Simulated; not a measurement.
**CH₄Si (triplet): one geometry, many settings at a displaced geometry (v2)**

Aim: run CH₄Si (triplet) at one geometry under a spread of methods and options, and see what each costs and gives.

The runs use an electronic-structure code, Gaussian basis; the settings change from run to run.

23 further runs of the same task are left out: 10 that didn't finish, 13 set aside as unsound or not needed.

## 1. The system

The geometry is a PBE0/def2-TZVP stationary point (not a proven minimum) with its atoms shifted at random (size 0.100 Å).

6 atoms, charge 0, spin multiplicity 3.

Atoms are counted from 1 here; the program's logs count them from 0.

Bond lengths: Si1–C2 1.803 Å, Si1–H3 1.471 Å, Si1–H4 1.529 Å, Si1–H5 1.596 Å, C2–H6 1.142 Å. Angles: C2–Si1–H3 110.4°, C2–Si1–H4 114.7°, C2–Si1–H5 101.1°, H3–Si1–H4 113.6°, H3–Si1–H5 108.7°, H4–Si1–H5 107.4°, Si1–C2–H6 158.7°.

## 2. HF/cc-pVDZ

in.yaml reads:

```yaml
crystal:
  periodic: [false, false, false]
  atoms:
    - {symbol: Si, position_ang: [0.048902, 0.019610, 0.520294]}
    - {symbol: C, position_ang: [-0.115972, -0.055391, -1.273769]}
    - {symbol: H, position_ang: [-0.039351, 1.412506, 0.985042]}
    - {symbol: H, position_ang: [1.250914, -0.738941, 1.084688]}
    - {symbol: H, position_ang: [-1.266461, -0.758073, 0.981805]}
    - {symbol: H, position_ang: [0.074228, 0.198146, -2.370795]}
basis:
  gaussian: {orbitals: cc-pVDZ}
magnetization: {spin_polarized: false, initial_magnetization: 2}
hamiltonian: {xc: hf}
output: {orbitals: {seedname: orbitals}}
```

The run is started by

```
$ dft run in.yaml --threads 1 --pin off --events-out ev --progress --plain --max-ram 2393MiB
```

Log:

```text
Functional definition: HF
  name "HF"
  cite "Fock, Z. Phys. 61, 126 (1930) doi:10.1007/BF01340294"
  parent pbe
  exchange = exact_x
  correlation = 0
488 factors; integrals over basis functions are off by at most 9.5e-4 eV
mean field evaluation 1: about -8951.4483 eV, gradient 1.3e1 eV
mean field evaluation 2: about -8951.4507 eV, gradient 1.3e1 eV
mean field evaluation 4: about -8952.9454 eV, gradient 2.3e0 eV
mean field evaluation 8: about -8952.9721 eV, gradient 7.8e-4 eV
mean field -8952.97214851 eV, -329.0156579154 hartree, gradient 1.8e-5 eV, S^2 2.000000; 0 other end points of the search recorded, 0 dependent functions left out
reference -8952.97214851 eV, -329.0156579154 hartree; 13, 11 occupied and 39, 41 virtual orbitals, 488 factors
Total energy: -8952.97214851 eV, -329.0156579154 hartree
```

Run time: 0.33 s. Hardware: 1 thread of Arm Neoverse V1, shared host.

## 3. MP2 on ROHF/cc-pVDZ

Changes to in.yaml since step 2:

```diff
@@ -12,3 +12,2 @@
 magnetization: {spin_polarized: false, initial_magnetization: 2}
-hamiltonian: {xc: hf}
-output: {orbitals: {seedname: orbitals}}
+correlation: {method: mp2, electrons: outside_noble_gas}
```

Launched as before.

Log:

```text
Functional definition: HF
  name "HF"
  cite "Fock, Z. Phys. 61, 126 (1930) doi:10.1007/BF01340294"
  parent pbe
  exchange = exact_x
  correlation = 0
488 factors; integrals over basis functions are off by at most 9.5e-4 eV
mean field evaluation 1: about -8951.4483 eV, gradient 1.3e1 eV
mean field evaluation 2: about -8951.4507 eV, gradient 1.3e1 eV
mean field evaluation 4: about -8952.9454 eV, gradient 2.3e0 eV
mean field evaluation 8: about -8952.9721 eV, gradient 7.8e-4 eV
mean field -8952.97214851 eV, -329.0156579154 hartree, gradient 1.8e-6 eV, S^2 2.000000; 0 other end points of the search recorded, 0 dependent functions left out
mean field evaluation 16: about -8953.1833 eV, gradient 6.0e-1 eV
6 core orbitals not correlated: weight in the atoms' cores, before any rotation towards them, 1.000 or more for the frozen orbitals, at most 0.000 for the correlated occupied ones
reference -8952.97214851 eV, -329.0156579154 hartree; 7, 5 occupied and 39, 41 virtual orbitals, 488 factors
second order -5.27257323 eV of doubles, -0.11476378 eV of singles
Total energy: -8958.35948553 eV, -329.2136388990 hartree
```

Run time: 0.48 s. Hardware: 1 thread of Arm Neoverse V1, shared host.

## 4. MP2 on ROHF/cc-pVDZ

Changes to in.yaml since step 3:

```diff
@@ -13 +13,2 @@
 correlation: {method: mp2, electrons: outside_noble_gas}
+output: {forces: true}
```

The command is unchanged.

Log, shortened:

```text
Functional definition: HF
  name "HF"
  cite "Fock, Z. Phys. 61, 126 (1930) doi:10.1007/BF01340294"
  parent pbe
[...]
488 factors; integrals over basis functions are off by at most 9.5e-4 eV
[...]
mean field -8952.97214851 eV, -329.0156579154 hartree, gradient 1.8e-6 eV, S^2 2.000000; 0 other end points of the search recorded, 0 dependent functions left out
[...]
6 core orbitals not correlated: weight in the atoms' cores, before any rotation towards them, 1.000 or more for the frozen orbitals, at most 0.000 for the correlated occupied ones
reference -8952.97214851 eV, -329.0156579154 hartree; 7, 5 occupied and 39, 41 virtual orbitals, 488 factors
second order -5.27257323 eV of doubles, -0.11476378 eV of singles
[...]
Total energy: -8958.35948553 eV, -329.2136388990 hartree
Atom 0 at     0.048902     0.019610     0.520294 Å, force    -1.248594    -1.552150     1.220343 eV/Å
Atom 1 at    -0.115972    -0.055391    -1.273769 Å, force     0.420015     0.321897    -2.695925 eV/Å
Atom 2 at    -0.039351     1.412506     0.985042 Å, force     0.171167     0.271544     0.235993 eV/Å
Atom 3 at     1.250914    -0.738941     1.084688 Å, force    -0.463988     0.506905    -0.305215 eV/Å
Atom 4 at    -1.266461    -0.758073     0.981805 Å, force     1.333997     0.790802    -0.148076 eV/Å
Atom 5 at     0.074228     0.198146    -2.370795 Å, force    -0.212598    -0.338998     1.692880 eV/Å
Dipole moment:     0.114058     0.091746    -0.097841 e Å
```

Wall time 0.9 s (1 thread of Arm Neoverse V1, shared host).

## 5. MP2 on UHF/cc-pVDZ

Changes to in.yaml since step 4:

```diff
@@ -11,3 +11,3 @@
   gaussian: {orbitals: cc-pVDZ}
-magnetization: {spin_polarized: false, initial_magnetization: 2}
+magnetization: {spin_polarized: true, initial_magnetization: 2}
 correlation: {method: mp2, electrons: outside_noble_gas}
```

Same command.

Log, shortened:

```text
Functional definition: HF
  name "HF"
  cite "Fock, Z. Phys. 61, 126 (1930) doi:10.1007/BF01340294"
  parent pbe
[...]
488 factors; integrals over basis functions are off by at most 9.5e-4 eV
[...]
mean field -8953.19077234 eV, -329.0236921927 hartree, gradient 2.1e-6 eV, S^2 2.026649; 0 other end points of the search recorded, 0 dependent functions left out
6 core orbitals not correlated: weight in the atoms' cores, before any rotation towards them, 1.000 or more for the frozen orbitals, at most 0.000 for the correlated occupied ones
reference -8953.19077234 eV, -329.0236921927 hartree; 7, 5 occupied and 39, 41 virtual orbitals, 488 factors
second order -5.17982617 eV of doubles, -0.00000000 eV of singles
[...]
Total energy: -8958.37059850 eV, -329.2140472933 hartree
Atom 0 at     0.048902     0.019610     0.520294 Å, force    -1.244461    -1.548365     1.226769 eV/Å
Atom 1 at    -0.115972    -0.055391    -1.273769 Å, force     0.411164     0.313410    -2.693771 eV/Å
Atom 2 at    -0.039351     1.412506     0.985042 Å, force     0.170078     0.273519     0.237079 eV/Å
Atom 3 at     1.250914    -0.738941     1.084688 Å, force    -0.462739     0.504490    -0.303146 eV/Å
Atom 4 at    -1.266461    -0.758073     0.981805 Å, force     1.333310     0.789894    -0.147224 eV/Å
Atom 5 at     0.074228     0.198146    -2.370795 Å, force    -0.207353    -0.332949     1.680293 eV/Å
Dipole moment:     0.113894     0.091444    -0.096090 e Å
```

Wall time 0.78 s (1 thread of Arm Neoverse V1, shared host).

From the report: ⟨S²⟩ of the determinant 2.027 (pure triplet: 2.00).

## 6. CASSCF(4,9)/6-31G

Changes to in.yaml since step 5:

```diff
@@ -10,5 +10,5 @@
 basis:
-  gaussian: {orbitals: cc-pVDZ}
-magnetization: {spin_polarized: true, initial_magnetization: 2}
-correlation: {method: mp2, electrons: outside_noble_gas}
+  gaussian: {orbitals: 6-31G}
+magnetization: {spin_polarized: false, initial_magnetization: 2}
+correlation: {active_space: {window: {electrons: 4, orbitals: 9}}}
 output: {forces: true}
```

Same command.

Log, shortened:

```text
Functional definition: HF
  name "HF"
  cite "Fock, Z. Phys. 61, 126 (1930) doi:10.1007/BF01340294"
  parent pbe
[...]
395 factors; integrals over basis functions are off by at most 2.5e-4 eV
[...]
mean field -8950.71188059 eV, -328.9325946013 hartree, gradient 4.7e-6 eV, S^2 2.000000; 0 other end points of the search recorded, 0 dependent functions left out
reference -8950.71188059 eV, -328.9325946013 hartree; 13, 11 occupied and 17, 19 virtual orbitals, 395 factors
state -8951.81108873 eV, -328.9729897552 hartree
[...]
Total energy: -8951.81108873 eV, -328.9729897552 hartree
Atom 0 at     0.048902     0.019610     0.520294 Å, force    -1.179378    -1.496618     1.659307 eV/Å
Atom 1 at    -0.115972    -0.055391    -1.273769 Å, force     0.269644     0.165565    -3.206276 eV/Å
Atom 2 at    -0.039351     1.412506     0.985042 Å, force     0.177625     0.319328     0.304011 eV/Å
Atom 3 at     1.250914    -0.738941     1.084688 Å, force    -0.429148     0.497048    -0.269740 eV/Å
Atom 4 at    -1.266461    -0.758073     0.981805 Å, force     1.285208     0.763717    -0.068764 eV/Å
Atom 5 at     0.074228     0.198146    -2.370795 Å, force    -0.123951    -0.249040     1.581463 eV/Å
Dipole moment:     0.140424     0.111868    -0.063578 e Å
```

Wall time 10 s (1 thread of Arm Neoverse V1, shared host).

From the report: 1,296 determinants; active occupations 1.96, 1.00, 0.99, 0.03, 0.01, 0.00, 0.00, 0.00, 0.00.

## 7. The runs in one table

Where basis and cores are those of an earlier UCCSDT(Q)/cc-pVDZ run (-8959.7212 eV), and the state is the same kind, the miss against it is given.

| level | correlated | functions | energy (eV) | from UCCSDT(Q) (meV) | time |
| --- | --- | --- | --- | --- | --- |
| HF/cc-pVDZ |  | 52 | -8952.9721 | 6749.1 | 0.33 s |
| MP2 on ROHF/cc-pVDZ | outside noble gas | 52 | -8958.3595 | 1361.7 | 0.48 s |
| MP2 on ROHF/cc-pVDZ | outside noble gas | 52 | -8958.3595 | 1361.7 | 0.9 s |
| MP2 on UHF/cc-pVDZ | outside noble gas | 52 | -8958.3706 | 1350.6 | 0.78 s |
| CASSCF(4,9)/6-31G |  | 30 | -8951.8111 |  | 10 s |

## 8. Summary of results

| quantity | value |
| --- | --- |
| runs | 5 |
| quickest | HF/cc-pVDZ, 0.33 s |
| slowest | CASSCF(4,9)/6-31G, 10 s |

**Reading.** Total energies in different bases, with other cores or another treatment of relativity can't be set against each other. CASSCF(4,9)/6-31G took 30 times as long as HF/cc-pVDZ; the jobs differ in more than the method. Among the correlated runs with a miss given, it spans +1351 to +1362 meV. Hartree-Fock, CASSCF and CASCI lack dynamic correlation by design.
